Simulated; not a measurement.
# CH2Si (singlet): wB97M-V, B2PLYP, RKS PBE0, RPA-PBE over a scan of the distance Si1–C2, cc-pVTZ

How well do these functionals follow the top wave-function level for CH2Si (singlet) over a scan of the distance Si1–C2?

Computed with an electronic-structure code, Gaussian basis. Level: cc-pVTZ, all electrons in the functionals, frozen cores in the correlation of double hybrids and RPA.

Plan: wB97M-V, B2PLYP, RKS PBE0, RPA-PBE, at 1.542 Å; 1.702 Å; 1.850 Å; 2.355 Å; 3.140 Å; 4.487 Å (not every functional at every point).

## (1) The system

The geometry derives from a PBE0/def2-TZVP stationary point (not a proven minimum). One bond is set to the value named and the two fragments are kept rigid.

4 atoms, charge 0, spin multiplicity 1.

Atoms are counted from 1 here; the program's logs count them from 0.

Bond lengths: Si1–C2 1.702 Å, C2–H3 1.090 Å, C2–H4 1.090 Å. Angles: Si1–C2–H3 123.5°, Si1–C2–H4 123.5°, H3–C2–H4 113.0°.

No dispersion term is added; wB97M-V holds VV10 nonlocal correlation.

The geometry shown and the zero of energy belong to the point 1.702 Å. The yardstick, RCCSDT(Q), and other wave-function levels (R restricted, U unrestricted, valence and pair active spaces) come from earlier runs.

## (2) wB97M-V, 1.542 Å

The input, in.yaml:

```yaml
crystal:
  periodic: [false, false, false]
  atoms:
    - {symbol: Si, position_ang: [0.000000, 0.000000, 0.542402]}
    - {symbol: C, position_ang: [0.000000, 0.000000, -0.999598]}
    - {symbol: H, position_ang: [0.000000, -0.909276, -1.601166]}
    - {symbol: H, position_ang: [0.000000, 0.909276, -1.601166]}
basis:
  gaussian: {orbitals: cc-pVTZ}
hamiltonian: {xc: {name: wB97M-V}}
output: {orbitals: {seedname: orbitals}}
```

Command:

```sh
> dft run in.yaml --threads 1 --pin off --events-out ev --progress --plain --max-ram 2816MiB --backend cpu
```

Output, cut to the lines that bear on the results:

```text
Functional definition: wB97M-V
  name "wB97M-V"
  cite "Mardirossian & Head-Gordon, J. Chem. Phys. 144, 214110 (2016) doi:10.1063/1.4952647"
  cite "Becke, J. Chem. Phys. 107, 8554 (1997) doi:10.1063/1.475007"
  cite "Vydrov & Van Voorhis, J. Chem. Phys. 133, 244103 (2010) doi:10.1063/1.3521275"
  # Of w^i u^j: cxij and so on, Table III.
[...]
  gx(w, u) = 1 - cx + cx01*u + cx10*w
  gss(w, u) = css00 + css04*u^4 + css10*w + css20*w^2 + css43*w^4*u^3
  gos(w, u) = cos00 + cos10*w + (cos20 + cos21*u)*w^2 + (cos60 + cos61*u)*w^6
[...]
      + integral(e_c_pw_mod_opposite_spin*gos(b97_w_opposite, b97_u_opposite)) + vv10(b, c)
568 factors; their error is unknown
133 factors; integrals over basis functions are off by at most 8.2e-5 eV
[...]
mean field -8943.72516740 eV, -328.6758376271 hartree, gradient 3.4e-5 eV, S^2 0.000000; 0 other end points of the search recorded, 0 dependent functions left out
reference -8943.72519967 eV, -328.6758388131 hartree; 11, 11 occupied and 81, 81 virtual orbitals, 568 factors
Total energy: -8943.72519967 eV, -328.6758388131 hartree
```

It took 2.3 s on 1 thread of AMD EPYC 7R13, shared host.

## (3) wB97M-V, 1.702 Å

The input, in.yaml:

```yaml
crystal:
  periodic: [false, false, false]
  atoms:
    - {symbol: Si, position_ang: [0.000000, 0.000000, 0.595671]}
    - {symbol: C, position_ang: [0.000000, 0.000000, -1.106259]}
    - {symbol: H, position_ang: [0.000000, -0.909276, -1.707827]}
    - {symbol: H, position_ang: [0.000000, 0.909276, -1.707827]}
basis:
  gaussian: {orbitals: cc-pVTZ}
magnetization: {spin_polarized: true, initial_magnetization: 0}
hamiltonian: {xc: {name: wB97M-V}}
output: {orbitals: {seedname: orbitals}}
```

The command is unchanged.

Output, cut to the lines that bear on the results:

```text
Functional definition: wB97M-V
  name "wB97M-V"
  cite "Mardirossian & Head-Gordon, J. Chem. Phys. 144, 214110 (2016) doi:10.1063/1.4952647"
  cite "Becke, J. Chem. Phys. 107, 8554 (1997) doi:10.1063/1.475007"
  cite "Vydrov & Van Voorhis, J. Chem. Phys. 133, 244103 (2010) doi:10.1063/1.3521275"
  # Of w^i u^j: cxij and so on, Table III.
[...]
  gx(w, u) = 1 - cx + cx01*u + cx10*w
  gss(w, u) = css00 + css04*u^4 + css10*w + css20*w^2 + css43*w^4*u^3
  gos(w, u) = cos00 + cos10*w + (cos20 + cos21*u)*w^2 + (cos60 + cos61*u)*w^6
[...]
      + integral(e_c_pw_mod_opposite_spin*gos(b97_w_opposite, b97_u_opposite)) + vv10(b, c)
568 factors; their error is unknown
133 factors; integrals over basis functions are off by at most 9.2e-5 eV
[...]
mean field -8944.28934262 eV, -328.6965706841 hartree, gradient 4.4e-5 eV, S^2 0.000000; 0 other end points of the search recorded, 0 dependent functions left out
reference -8944.28937509 eV, -328.6965718776 hartree; 11, 11 occupied and 81, 81 virtual orbitals, 568 factors
Total energy: -8944.28937509 eV, -328.6965718776 hartree
```

Wall time 4.1 s (1 thread of AMD EPYC 7R13, shared host); peak memory 0.27 GiB.

From the report: ⟨S²⟩ of the determinant 0.000 (pure singlet: 0.00).

## (4) wB97M-V, 1.850 Å

The input, in.yaml:

```yaml
crystal:
  periodic: [false, false, false]
  atoms:
    - {symbol: Si, position_ang: [0.000000, 0.000000, 0.644990]}
    - {symbol: C, position_ang: [0.000000, 0.000000, -1.205010]}
    - {symbol: H, position_ang: [0.000000, -0.909276, -1.806578]}
    - {symbol: H, position_ang: [0.000000, 0.909276, -1.806578]}
basis:
  gaussian: {orbitals: cc-pVTZ}
magnetization: {spin_polarized: true, initial_magnetization: 0}
hamiltonian: {xc: {name: wB97M-V}}
output: {forces: true, orbitals: {seedname: orbitals}}
```

Launched as before.

Output, cut to the lines that bear on the results:

```text
Functional definition: wB97M-V
  name "wB97M-V"
  cite "Mardirossian & Head-Gordon, J. Chem. Phys. 144, 214110 (2016) doi:10.1063/1.4952647"
  cite "Becke, J. Chem. Phys. 107, 8554 (1997) doi:10.1063/1.475007"
  cite "Vydrov & Van Voorhis, J. Chem. Phys. 133, 244103 (2010) doi:10.1063/1.3521275"
  # Of w^i u^j: cxij and so on, Table III.
[...]
  gx(w, u) = 1 - cx + cx01*u + cx10*w
  gss(w, u) = css00 + css04*u^4 + css10*w + css20*w^2 + css43*w^4*u^3
  gos(w, u) = cos00 + cos10*w + (cos20 + cos21*u)*w^2 + (cos60 + cos61*u)*w^6
[...]
      + integral(e_c_pw_mod_opposite_spin*gos(b97_w_opposite, b97_u_opposite)) + vv10(b, c)
568 factors; their error is unknown
133 factors; integrals over basis functions are off by at most 1.0e-4 eV
[...]
mean field -8943.98520675 eV, -328.6853938972 hartree, gradient 1.6e-5 eV, S^2 0.000000; 2 other end points of the search recorded, 0 dependent functions left out
[...]
reference -8943.98523954 eV, -328.6853951023 hartree; 11, 11 occupied and 81, 81 virtual orbitals, 568 factors
Total energy: -8943.98523954 eV, -328.6853951023 hartree
Atom 0 at     0.000000     0.000000     0.644990 Å, force    -0.000000    -0.000000    -3.631926 eV/Å
Atom 1 at     0.000000     0.000000    -1.205010 Å, force     0.000000     0.000000     3.289333 eV/Å
Atom 2 at     0.000000    -0.909276    -1.806578 Å, force    -0.000000     0.036226     0.171297 eV/Å
Atom 3 at     0.000000     0.909276    -1.806578 Å, force    -0.000000    -0.036226     0.171297 eV/Å
Dipole moment:     0.000000     0.000000     0.136541 e Å
```

It took 7 s on 1 thread of AMD EPYC 7R13, shared host; peak memory 0.27 GiB.

From the report: ⟨S²⟩ of the determinant 0.000 (pure singlet: 0.00).

From 1.702 Å: +29.3 kJ/mol.

## (5) wB97M-V, 2.355 Å

The input, in.yaml:

```yaml
crystal:
  periodic: [false, false, false]
  atoms:
    - {symbol: Si, position_ang: [0.000000, 0.000000, 0.813194]}
    - {symbol: C, position_ang: [0.000000, 0.000000, -1.541806]}
    - {symbol: H, position_ang: [0.000000, -0.909276, -2.143374]}
    - {symbol: H, position_ang: [0.000000, 0.909276, -2.143374]}
basis:
  gaussian: {orbitals: cc-pVTZ}
magnetization: {spin_polarized: true, initial_magnetization: 0}
hamiltonian: {xc: {name: wB97M-V}}
output: {orbitals: {seedname: orbitals}}
```

Same command.

Output, cut to the lines that bear on the results:

```text
Functional definition: wB97M-V
  name "wB97M-V"
  cite "Mardirossian & Head-Gordon, J. Chem. Phys. 144, 214110 (2016) doi:10.1063/1.4952647"
  cite "Becke, J. Chem. Phys. 107, 8554 (1997) doi:10.1063/1.475007"
  cite "Vydrov & Van Voorhis, J. Chem. Phys. 133, 244103 (2010) doi:10.1063/1.3521275"
  # Of w^i u^j: cxij and so on, Table III.
[...]
  gx(w, u) = 1 - cx + cx01*u + cx10*w
  gss(w, u) = css00 + css04*u^4 + css10*w + css20*w^2 + css43*w^4*u^3
  gos(w, u) = cos00 + cos10*w + (cos20 + cos21*u)*w^2 + (cos60 + cos61*u)*w^6
[...]
      + integral(e_c_pw_mod_opposite_spin*gos(b97_w_opposite, b97_u_opposite)) + vv10(b, c)
568 factors; their error is unknown
133 factors; integrals over basis functions are off by at most 1.2e-4 eV
[...]
mean field -8941.56212775 eV, -328.5963473865 hartree, gradient 6.9e-6 eV, S^2 0.678207; 4 other end points of the search recorded, 0 dependent functions left out
reference -8941.56216148 eV, -328.5963486257 hartree; 11, 11 occupied and 81, 81 virtual orbitals, 568 factors
Total energy: -8941.56216148 eV, -328.5963486257 hartree
```

Run time: 21 s. Hardware: 1 thread of AMD EPYC 7R13, shared host; peak memory 0.31 GiB.

From the report: ⟨S²⟩ of the determinant 0.678 (pure singlet: 0.00). The determinant of wB97M-V (⟨S²⟩ 0.68) is far from a pure spin state, so its energy mixes those of several spin states; that is harmless only where they are near-degenerate.

From 1.702 Å: +263.1 kJ/mol.

## (6) wB97M-V, 3.140 Å

The input, in.yaml:

```yaml
crystal:
  periodic: [false, false, false]
  atoms:
    - {symbol: Si, position_ang: [0.000000, 0.000000, 1.074660]}
    - {symbol: C, position_ang: [0.000000, 0.000000, -2.065340]}
    - {symbol: H, position_ang: [0.000000, -0.909276, -2.666908]}
    - {symbol: H, position_ang: [0.000000, 0.909276, -2.666908]}
basis:
  gaussian: {orbitals: cc-pVTZ}
magnetization: {spin_polarized: true, initial_magnetization: 0}
hamiltonian: {xc: {name: wB97M-V}}
output: {orbitals: {seedname: orbitals}}
```

Same command.

Output, cut to the lines that bear on the results:

```text
Functional definition: wB97M-V
  name "wB97M-V"
  cite "Mardirossian & Head-Gordon, J. Chem. Phys. 144, 214110 (2016) doi:10.1063/1.4952647"
  cite "Becke, J. Chem. Phys. 107, 8554 (1997) doi:10.1063/1.475007"
  cite "Vydrov & Van Voorhis, J. Chem. Phys. 133, 244103 (2010) doi:10.1063/1.3521275"
  # Of w^i u^j: cxij and so on, Table III.
[...]
  gx(w, u) = 1 - cx + cx01*u + cx10*w
  gss(w, u) = css00 + css04*u^4 + css10*w + css20*w^2 + css43*w^4*u^3
  gos(w, u) = cos00 + cos10*w + (cos20 + cos21*u)*w^2 + (cos60 + cos61*u)*w^6
[...]
      + integral(e_c_pw_mod_opposite_spin*gos(b97_w_opposite, b97_u_opposite)) + vv10(b, c)
568 factors; their error is unknown
133 factors; integrals over basis functions are off by at most 1.3e-4 eV
[...]
mean field -8939.24542784 eV, -328.5112102349 hartree, gradient 4.5e-6 eV, S^2 1.474723; 8 other end points of the search recorded, 0 dependent functions left out
reference -8939.24546281 eV, -328.5112115201 hartree; 11, 11 occupied and 81, 81 virtual orbitals, 568 factors
Total energy: -8939.24546281 eV, -328.5112115201 hartree
```

Wall time 35 s (1 thread of AMD EPYC 7R13, shared host); peak memory 0.32 GiB.

From the report: ⟨S²⟩ of the determinant 1.475 (pure singlet: 0.00). The determinant of wB97M-V (⟨S²⟩ 1.47) is far from a pure spin state, so its energy mixes those of several spin states; that is harmless only where they are near-degenerate.

From 1.702 Å: +486.7 kJ/mol.

## (7) wB97M-V, 4.487 Å

The input, in.yaml:

```yaml
crystal:
  periodic: [false, false, false]
  atoms:
    - {symbol: Si, position_ang: [0.000000, 0.000000, 3.666034]}
    - {symbol: C, position_ang: [0.000000, 0.000000, -0.820966]}
    - {symbol: H, position_ang: [0.000000, -0.909276, -1.422534]}
    - {symbol: H, position_ang: [0.000000, 0.909276, -1.422534]}
basis:
  gaussian: {orbitals: cc-pVTZ}
magnetization: {spin_polarized: true, initial_magnetization: 0}
hamiltonian: {xc: {name: wB97M-V}}
output: {forces: true, orbitals: {seedname: orbitals}}
```

Same command.

Output, cut to the lines that bear on the results:

```text
Functional definition: wB97M-V
  name "wB97M-V"
  cite "Mardirossian & Head-Gordon, J. Chem. Phys. 144, 214110 (2016) doi:10.1063/1.4952647"
  cite "Becke, J. Chem. Phys. 107, 8554 (1997) doi:10.1063/1.475007"
  cite "Vydrov & Van Voorhis, J. Chem. Phys. 133, 244103 (2010) doi:10.1063/1.3521275"
  # Of w^i u^j: cxij and so on, Table III.
[...]
  gx(w, u) = 1 - cx + cx01*u + cx10*w
  gss(w, u) = css00 + css04*u^4 + css10*w + css20*w^2 + css43*w^4*u^3
  gos(w, u) = cos00 + cos10*w + (cos20 + cos21*u)*w^2 + (cos60 + cos61*u)*w^6
[...]
      + integral(e_c_pw_mod_opposite_spin*gos(b97_w_opposite, b97_u_opposite)) + vv10(b, c)
568 factors; their error is unknown
133 factors; integrals over basis functions are off by at most 1.4e-4 eV
[...]
mean field -8938.60784131 eV, -328.4877793623 hartree, gradient 4.8e-10 eV, S^2 1.985056; 8 other end points of the search recorded, 0 dependent functions left out
[...]
reference -8938.60787983 eV, -328.4877807777 hartree; 11, 11 occupied and 81, 81 virtual orbitals, 568 factors
Total energy: -8938.60787983 eV, -328.4877807777 hartree
Atom 0 at     0.000000     0.000000     3.666034 Å, force    -0.000000    -0.000000    -0.082282 eV/Å
Atom 1 at     0.000000     0.000000    -0.820966 Å, force     0.000000     0.000000    -1.816639 eV/Å
Atom 2 at     0.000000    -0.909276    -1.422534 Å, force    -0.000000    -0.411694     0.949461 eV/Å
Atom 3 at     0.000000     0.909276    -1.422534 Å, force     0.000000     0.411694     0.949461 eV/Å
Dipole moment:    -0.000000     0.000000    -0.114936 e Å
```

It took 80 s on 1 thread of AMD EPYC 7R13, shared host; peak memory 0.32 GiB.

From the report: ⟨S²⟩ of the determinant 1.985 (pure singlet: 0.00). The determinant of wB97M-V (⟨S²⟩ 1.99) is far from a pure spin state, so its energy mixes those of several spin states; that is harmless only where they are near-degenerate.

From 1.702 Å: +548.2 kJ/mol.

## (8) B2PLYP, 1.542 Å

The input, in.yaml:

```yaml
crystal:
  periodic: [false, false, false]
  atoms:
    - {symbol: Si, position_ang: [0.000000, 0.000000, 0.542402]}
    - {symbol: C, position_ang: [0.000000, 0.000000, -0.999598]}
    - {symbol: H, position_ang: [0.000000, -0.909276, -1.601166]}
    - {symbol: H, position_ang: [0.000000, 0.909276, -1.601166]}
basis:
  gaussian: {orbitals: cc-pVTZ}
hamiltonian: {xc: {name: B2PLYP}}
correlation: {electrons: outside_noble_gas}
```

Launched as before.

Output, cut to the lines that bear on the results:

```text
Functional definition: B2PLYP
  name "B2PLYP"
  cite "Grimme, J. Chem. Phys. 124, 034108 (2006) doi:10.1063/1.2148954"
  cite "Becke, Phys. Rev. A 38, 3098 (1988) doi:10.1103/PhysRevA.38.3098"
  cite "Lee, Yang & Parr, Phys. Rev. B 37, 785 (1988) doi:10.1103/PhysRevB.37.785"
[...]
530 factors; integrals over basis functions are off by at most 1.4e-3 eV
[...]
mean field -8938.10411323 eV, -328.4692676965 hartree, gradient 7.4e-7 eV, S^2 0.000000; 0 other end points of the search recorded, 0 dependent functions left out
6 core orbitals not correlated: weight in the atoms' cores, before any rotation towards them, 1.000 or more for the frozen orbitals, at most 0.000 for the correlated occupied ones
reference -8938.10422173 eV, -328.4692716840 hartree; 5, 5 occupied and 81, 81 virtual orbitals, 530 factors
second order -8.75263183 eV of doubles, -0.00000000 eV of singles
Total energy: -8940.46743233 eV, -328.5561180715 hartree
```

Run time: 1.2 s. Hardware: 1 thread of AMD EPYC 7R13, shared host.

## (9) B2PLYP, 1.702 Å

The input, in.yaml:

```yaml
crystal:
  periodic: [false, false, false]
  atoms:
    - {symbol: Si, position_ang: [0.000000, 0.000000, 0.595671]}
    - {symbol: C, position_ang: [0.000000, 0.000000, -1.106259]}
    - {symbol: H, position_ang: [0.000000, -0.909276, -1.707827]}
    - {symbol: H, position_ang: [0.000000, 0.909276, -1.707827]}
basis:
  gaussian: {orbitals: cc-pVTZ}
magnetization: {spin_polarized: true, initial_magnetization: 0}
hamiltonian: {xc: {name: B2PLYP}}
correlation: {electrons: outside_noble_gas}
```

Same command.

Output, cut to the lines that bear on the results:

```text
Functional definition: B2PLYP
  name "B2PLYP"
  cite "Grimme, J. Chem. Phys. 124, 034108 (2006) doi:10.1063/1.2148954"
  cite "Becke, Phys. Rev. A 38, 3098 (1988) doi:10.1103/PhysRevA.38.3098"
  cite "Lee, Yang & Parr, Phys. Rev. B 37, 785 (1988) doi:10.1103/PhysRevB.37.785"
[...]
531 factors; integrals over basis functions are off by at most 1.1e-3 eV
[...]
mean field -8938.67800507 eV, -328.4903578326 hartree, gradient 5.9e-6 eV, S^2 0.000000; 8 other end points of the search recorded, 0 dependent functions left out
6 core orbitals not correlated: weight in the atoms' cores, before any rotation towards them, 1.000 or more for the frozen orbitals, at most 0.000 for the correlated occupied ones
reference -8938.67811461 eV, -328.4903618581 hartree; 5, 5 occupied and 81, 81 virtual orbitals, 531 factors
second order -8.93161702 eV of doubles, -0.00000000 eV of singles
Total energy: -8941.08965120 eV, -328.5789841934 hartree
```

Run time: 6 s. Hardware: 1 thread of AMD EPYC 7R13, shared host.

From the report: ⟨S²⟩ of the determinant 0.000 (pure singlet: 0.00).

## (10) B2PLYP, 1.850 Å

The input, in.yaml:

```yaml
crystal:
  periodic: [false, false, false]
  atoms:
    - {symbol: Si, position_ang: [0.000000, 0.000000, 0.644990]}
    - {symbol: C, position_ang: [0.000000, 0.000000, -1.205010]}
    - {symbol: H, position_ang: [0.000000, -0.909276, -1.806578]}
    - {symbol: H, position_ang: [0.000000, 0.909276, -1.806578]}
basis:
  gaussian: {orbitals: cc-pVTZ}
magnetization: {spin_polarized: true, initial_magnetization: 0}
hamiltonian: {xc: {name: B2PLYP}}
correlation: {electrons: outside_noble_gas}
```

Launched as before.

Output, cut to the lines that bear on the results:

```text
Functional definition: B2PLYP
  name "B2PLYP"
  cite "Grimme, J. Chem. Phys. 124, 034108 (2006) doi:10.1063/1.2148954"
  cite "Becke, Phys. Rev. A 38, 3098 (1988) doi:10.1103/PhysRevA.38.3098"
  cite "Lee, Yang & Parr, Phys. Rev. B 37, 785 (1988) doi:10.1103/PhysRevB.37.785"
[...]
533 factors; integrals over basis functions are off by at most 1.1e-3 eV
[...]
mean field -8938.38214785 eV, -328.4794852803 hartree, gradient 1.7e-6 eV, S^2 0.092752; 9 other end points of the search recorded, 0 dependent functions left out
6 core orbitals not correlated: weight in the atoms' cores, before any rotation towards them, 1.000 or more for the frozen orbitals, at most 0.000 for the correlated occupied ones
reference -8938.38225919 eV, -328.4794893721 hartree; 5, 5 occupied and 81, 81 virtual orbitals, 533 factors
second order -8.94126424 eV of doubles, -0.00000000 eV of singles
Total energy: -8940.79640053 eV, -328.5682074301 hartree
```

Run time: 8 s. Hardware: 1 thread of AMD EPYC 7R13, shared host.

From the report: ⟨S²⟩ of the determinant 0.093 (pure singlet: 0.00).

From 1.702 Å: +28.3 kJ/mol.

## (11) B2PLYP, 2.355 Å

The input, in.yaml:

```yaml
crystal:
  periodic: [false, false, false]
  atoms:
    - {symbol: Si, position_ang: [0.000000, 0.000000, 0.813194]}
    - {symbol: C, position_ang: [0.000000, 0.000000, -1.541806]}
    - {symbol: H, position_ang: [0.000000, -0.909276, -2.143374]}
    - {symbol: H, position_ang: [0.000000, 0.909276, -2.143374]}
basis:
  gaussian: {orbitals: cc-pVTZ}
magnetization: {spin_polarized: true, initial_magnetization: 0}
hamiltonian: {xc: {name: B2PLYP}}
correlation: {electrons: outside_noble_gas}
```

The command is unchanged.

Output, cut to the lines that bear on the results:

```text
Functional definition: B2PLYP
  name "B2PLYP"
  cite "Grimme, J. Chem. Phys. 124, 034108 (2006) doi:10.1063/1.2148954"
  cite "Becke, Phys. Rev. A 38, 3098 (1988) doi:10.1103/PhysRevA.38.3098"
  cite "Lee, Yang & Parr, Phys. Rev. B 37, 785 (1988) doi:10.1103/PhysRevB.37.785"
[...]
534 factors; integrals over basis functions are off by at most 1.2e-3 eV
[...]
mean field -8936.39811476 eV, -328.4065734094 hartree, gradient 5.8e-6 eV, S^2 0.838308; 11 other end points of the search recorded, 0 dependent functions left out
6 core orbitals not correlated: weight in the atoms' cores, before any rotation towards them, 1.000 or more for the frozen orbitals, at most 0.000 for the correlated occupied ones
reference -8936.39823680 eV, -328.4065778941 hartree; 5, 5 occupied and 81, 81 virtual orbitals, 534 factors
second order -7.73809696 eV of doubles, -0.00000000 eV of singles
Total energy: -8938.48752298 eV, -328.4833577450 hartree
```

Run time: 13 s. Hardware: 1 thread of AMD EPYC 7R13, shared host.

From the report: ⟨S²⟩ of the determinant 0.838 (pure singlet: 0.00). The determinant of B2PLYP (⟨S²⟩ 0.84) is far from a pure spin state, so its energy mixes those of several spin states; that is harmless only where they are near-degenerate.

From 1.702 Å: +251.1 kJ/mol.

## (12) B2PLYP, 3.140 Å

The input, in.yaml:

```yaml
crystal:
  periodic: [false, false, false]
  atoms:
    - {symbol: Si, position_ang: [0.000000, 0.000000, 1.074660]}
    - {symbol: C, position_ang: [0.000000, 0.000000, -2.065340]}
    - {symbol: H, position_ang: [0.000000, -0.909276, -2.666908]}
    - {symbol: H, position_ang: [0.000000, 0.909276, -2.666908]}
basis:
  gaussian: {orbitals: cc-pVTZ}
magnetization: {spin_polarized: true, initial_magnetization: 0}
hamiltonian: {xc: {name: B2PLYP}}
correlation: {electrons: outside_noble_gas}
```

The command is unchanged.

Output, cut to the lines that bear on the results:

```text
Functional definition: B2PLYP
  name "B2PLYP"
  cite "Grimme, J. Chem. Phys. 124, 034108 (2006) doi:10.1063/1.2148954"
  cite "Becke, Phys. Rev. A 38, 3098 (1988) doi:10.1103/PhysRevA.38.3098"
  cite "Lee, Yang & Parr, Phys. Rev. B 37, 785 (1988) doi:10.1103/PhysRevB.37.785"
[...]
528 factors; integrals over basis functions are off by at most 1.4e-3 eV
[...]
mean field -8934.46835659 eV, -328.3356561045 hartree, gradient 1.6e-10 eV, S^2 1.653754; 14 other end points of the search recorded, 0 dependent functions left out
6 core orbitals not correlated: weight in the atoms' cores, before any rotation towards them, 1.000 or more for the frozen orbitals, at most 0.000 for the correlated occupied ones
reference -8934.46848659 eV, -328.3356608819 hartree; 5, 5 occupied and 81, 81 virtual orbitals, 528 factors
second order -6.44847774 eV of doubles, -0.00000000 eV of singles
Total energy: -8936.20957558 eV, -328.3996447221 hartree
```

Wall time 59 s (1 thread of AMD EPYC 7R13, shared host).

From the report: ⟨S²⟩ of the determinant 1.654 (pure singlet: 0.00). The determinant of B2PLYP (⟨S²⟩ 1.65) is far from a pure spin state, so its energy mixes those of several spin states; that is harmless only where they are near-degenerate.

From 1.702 Å: +470.9 kJ/mol.

(Part 1 of 2 ends here.)
